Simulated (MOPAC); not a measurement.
Job for MOPAC: AM1 on Si2H6 (SMILES [SiH3][SiH3]).

```
AM1 1SCF PRECISE CHARGE=0 THREADS=1
H6Si2

Si     1.05887991 1     0.45347875 1     4.16453342 1
Si    -1.12660574 1    -0.29619387 1     3.76817541 1
H      1.78718792 1    -0.52480547 1     5.00905104 1
H      1.02944909 1     1.75722643 1     4.87169384 1
H      1.79857404 1     0.62267042 1     2.89152055 1
H     -1.10975219 1    -1.60765492 1     3.07706994 1
H     -1.86694586 1     0.67584700 1     2.92875420 1
H     -1.84534063 1    -0.45123759 1     5.05689652 1
```

It printed:

```
*******************************************************************************
 **                                                                           **
 **                              MOPAC v23.2.5                                **
 **                                                                           **
 *******************************************************************************
 ** MOPAC's Digital Object Identifier: https://doi.org/10.5281/zenodo.6511958 **
 **                                                                           **
 ** Please cite the open-source release paper for use of this MOPAC version:  **
 ** J. E. Moussa and J. J. P. Stewart (2026)                                  **
 ** MOPAC: An open-source semiempirical molecular orbital program             **
 ** J. Open Source Softw., 11(119), 8025, https://doi.org/10.21105/joss.08025 **
 *******************************************************************************

                              AM1 CALCULATION RESULTS

 *******************************************************************************
 *  AM1        - The AM1 Hamiltonian to be used
 *
 *
 *
 *                 CHARGE ON SYSTEM = 0
 *
 *
 *
 *  PRECISE    - TIGHTER CRITERIA TO BE USED
 *  1SCF       - DO 1 SCF AND THEN STOP
 *  THREADS=1  - MULTI-THREADING NOT USED
 *  T=         - A TIME OF 172800.0 SECONDS REQUESTED
 *  DUMP=N     - RESTART FILE WRITTEN EVERY 7200.0 SECONDS REQUESTED
 *******************************************************************************
AM1 1SCF PRECISE CHARGE=0 THREADS=1
 H6Si2

   ATOM   CHEMICAL          X               Y               Z
  NUMBER   SYMBOL      (ANGSTROMS)     (ANGSTROMS)     (ANGSTROMS)

     1      Si          1.05887991  *   0.45347875  *   4.16453342  *
     2      Si         -1.12660574  *  -0.29619387  *   3.76817541  *
     3       H          1.78718792  *  -0.52480547  *   5.00905104  *
     4       H          1.02944909  *   1.75722643  *   4.87169384  *
     5       H          1.79857404  *   0.62267042  *   2.89152055  *
     6       H         -1.10975219  *  -1.60765492  *   3.07706994  *
     7       H         -1.86694586  *   0.67584700  *   2.92875420  *
     8       H         -1.84534063  *  -0.45123759  *   5.05689652  *



          CARTESIAN COORDINATES

    NO.       ATOM           X           Y           Z

     1        Si          1.0589      0.4535      4.1645
     2        Si         -1.1266     -0.2962      3.7682
     3         H          1.7872     -0.5248      5.0091
     4         H          1.0294      1.7572      4.8717
     5         H          1.7986      0.6227      2.8915
     6         H         -1.1098     -1.6077      3.0771
     7         H         -1.8669      0.6758      2.9288
     8         H         -1.8453     -0.4512      5.0569

  H: (AM1): M.J.S. DEWAR ET AL, J. AM. CHEM. SOC. 107 3902-3909 (1985)
 Si: (AM1): M.J.S.DEWAR, C. JIE, ORGANOMETALLICS, 6, 1486-1490 (1987).

           Empirical Formula: H6 Si2  =     8 atoms



      MOLECULAR POINT GROUP   :   D3d


      RHF CALCULATION, NO. OF DOUBLY OCCUPIED LEVELS = 7


 -------------------------------------------------------------------------------
 AM1 1SCF PRECISE CHARGE=0 THREADS=1
 H6Si2



     1SCF WAS SPECIFIED, SO BFGS WAS NOT USED
     SCF FIELD WAS ACHIEVED


                              AM1 CALCULATION
                                                       MOPAC v23.2.5 Linux




          FINAL HEAT OF FORMATION =         17.01563 KCAL/MOL =      71.19340 KJ/MOL


          COSMO AREA              =        117.84 SQUARE ANGSTROMS
          COSMO VOLUME            =        109.23 CUBIC ANGSTROMS

          IONIZATION POTENTIAL    =         10.832808 EV
          HOMO LUMO ENERGIES (EV) =        -10.833 -0.889
          NO. OF FILLED LEVELS    =          7
          MOLECULAR WEIGHT        =         62.2184         POINT GROUP:  D3d

          MOLECULAR DIMENSIONS (Angstroms)

            Atom       Atom       Distance
            H     7    H     3     4.37286
            H     4    H     6     4.02114
            H     8    H     5     3.85630


          SCF CALCULATIONS        =          1





   ATOM   CHEMICAL          X               Y               Z
  NUMBER   SYMBOL      (ANGSTROMS)     (ANGSTROMS)     (ANGSTROMS)

     1      Si          1.05887991  *   0.45347875  *   4.16453342  *
     2      Si         -1.12660574  *  -0.29619387  *   3.76817541  *
     3       H          1.78718792  *  -0.52480547  *   5.00905104  *
     4       H          1.02944909  *   1.75722643  *   4.87169384  *
     5       H          1.79857404  *   0.62267042  *   2.89152055  *
     6       H         -1.10975219  *  -1.60765492  *   3.07706994  *
     7       H         -1.86694586  *   0.67584700  *   2.92875420  *
     8       H         -1.84534063  *  -0.45123759  *   5.05689652  *

                             CARTESIAN COORDINATES

   1   Si        1.058879910     0.453478750     4.164533420
   2   Si       -1.126605740    -0.296193870     3.768175410
   3    H        1.787187920    -0.524805470     5.009051040
   4    H        1.029449090     1.757226430     4.871693840
   5    H        1.798574040     0.622670420     2.891520550
   6    H       -1.109752190    -1.607654920     3.077069940
   7    H       -1.866945860     0.675847000     2.928754200
   8    H       -1.845340630    -0.451237590     5.056896520


           Empirical Formula: H6 Si2  =     8 atoms



      MOLECULAR POINT GROUP   :   D3d


                  EIGENVALUES
 -15.97638 -15.30777 -13.01581 -13.01310 -11.84782 -11.84532 -10.83281  -0.88931
   1.22383   1.22562   1.52063   1.52233   1.98836   2.08720


              NET ATOMIC CHARGES AND DIPOLE CONTRIBUTIONS

  ATOM NO.   TYPE          CHARGE      No. of ELECS.   s-Pop       p-Pop
    1         Si           0.325885        3.6741     0.89987     2.77425
    2         Si           0.326188        3.6738     0.89979     2.77402
    3          H          -0.108593        1.1086     1.10859
    4          H          -0.108600        1.1086     1.10860
    5          H          -0.108797        1.1088     1.10880
    6          H          -0.108734        1.1087     1.10873
    7          H          -0.108736        1.1087     1.10874
    8          H          -0.108613        1.1086     1.10861
 DIPOLE           X         Y         Z       TOTAL
 POINT-CHG.     0.001    -0.000    -0.017     0.017
 HYBRID        -0.000     0.000     0.007     0.007
 SUM            0.000    -0.000    -0.010     0.010


          ATOMIC ORBITAL ELECTRON POPULATIONS

     Atom    s        px        py        pz
    1 Si   0.89987   0.96404   0.90777   0.90243
    2 Si   0.89979   0.96442   0.90748   0.90212
    3  H   1.10859
    4  H   1.10860
    5  H   1.10880
    6  H   1.10873
    7  H   1.10874
    8  H   1.10861

 **********************
 *                    *
 * JOB ENDED NORMALLY *
 *                    *
 **********************




 == MOPAC DONE ==
```

The run finished.

Cost: around 0.03 core-seconds (rough).
